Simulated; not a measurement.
**Data sheet: SnTe (DFT)**

SnTe:
Space group Fm-3m (No. 225); a = 6.3638 Å, b = 6.3638 Å, c = 6.3638 Å, α = 90.00°, β = 90.00°, γ = 90.00°

```json
[
 {"atom": "Sn", "site": "4b", "symmetry": "m-3m", "x": "0.5000", "y": "0.5000", "z": "0.5000"},
 {"atom": "Te", "site": "4a", "symmetry": "m-3m", "x": "0.0000", "y": "0.0000", "z": "0.0000"}
]
```
(The calculation used a cell of 2 atoms; values per cell refer to that cell.)

Space group Fm-3m (No. 225), rock salt; conventional cell a = b = c = 6.3638 Å, α = β = γ = 90.00°.

Method: HSE06 (plane waves, PAW). Geometry: relaxed at this level of theory. Other levels are named where they apply.

### Cell and energy

- Volume per atom: 32.22 Å³
- Density: 6.35 g/cm³

### Electronic structure

- Band gap = 0.23 eV (direct)
- Valence-band maximum = at L
- Conduction-band minimum = at L (4 equivalent valleys)

### Mechanics

* **Bulk modulus (Birch–Murnaghan fit)**: 43.4 GPa
* **Pressure derivative B′**: 3.6

### Charges

* **Bader charges**: Sn +0.75, Te -0.75 e

Measured values beside these (the calculation is for a static lattice, so differences also hold thermal and zero-point effects unless the basis says static lattice):

| quantity | measured | HSE06 | basis and source |
|---|---|---|---|
| gap (eV) | 0.30 | 0.23 (no spin–orbit coupling) | bulk gap, ARPES or transport; rounded; 0 K or low temperature; 4 K; as given in Yoichi Ando, Journal of the Physical Society of Japan (2013), arXiv:1304.5693 |
| a (Å) | 6.316 | 6.364 | room temperature; as given in Ayanesh Maiti, Ankita Singh, Kartik K. Iyer et al., Applied Physics Letters (2022), arXiv:2109.01420 |
| B₀ (GPa) | 37.8 | 43.4 | temperature not stated; as given in Cormac Toher, Corey Oses, Jose J. Plata et al., Physical Review Materials (2017), arXiv:1611.05714 |

Symmetry was held in the HSE06 relaxation. The volume moved by -29 % from the start of the relaxation. The hybrid was solved on a coarse mesh, the path and, where they were found, the r²SCAN edge points; its band edges are the extreme levels among these. Scalar-relativistic: spin–orbit coupling is off unless named, which matters more the heavier the elements.

Potentials: the later of the program's two PAW sets.
